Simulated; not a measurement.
With LDA (plane waves, PAW), Ta$_{2}$C in the trigonal phase (P-3m1; Ta on 2d, C on 1a) relaxes to a = 3.076 Å, c = 4.891 Å. C has 6 nearest neighbours from 2.17 Å (octahedral). Its formation energy from the elements is -647 meV/atom, with no fitted shifts.

Electronic character: metallic (no gap).

An equation-of-state fit gives a bulk modulus of 282 GPa. The relaxed-ion elastic constants in GPa are C11 = 508, C12 = 176, C13 = 159, C14 = -52.1, C33 = 535, C44 = 131. The elastic constants imply a Debye temperature near 430 K. The highest mode at Γ lies at 20.22 THz.

Measured, for comparison: ΔH_f (eV/atom) -0.72 [room temperature; 298 K; as given in Amanda Wang, Ryan Kingsbury, Matthew McDermott et al., Scientific Reports (2021), doi:10.1038/s41598-021-94550-5] against -0.65. The calculation is for a static lattice.

The first step of the workflow began from a Materials Project structure, measured or hypothetical; the Crystallography Open Database files this formula in space group No. 164, but the cells were not matched. Whether it is the stable phase at ambient conditions was not checked. Symmetry was held in the LDA relaxation; of distortions, only those at the zone centre were tested. No spin polarisation was allowed. As this level gives no gap, shear constants depend on the k-mesh and smearing (Fermi–Dirac, 0.1 eV here). As this level gives no gap, phonon frequencies hold no LO–TO term and depend on the k-mesh and smearing (Fermi–Dirac, 0.1 eV here). The references are the lowest solids computed at this level, not always the standard phases. Spin–orbit coupling is left out wherever it is not named.

Potentials: the later of the program's two PAW sets.
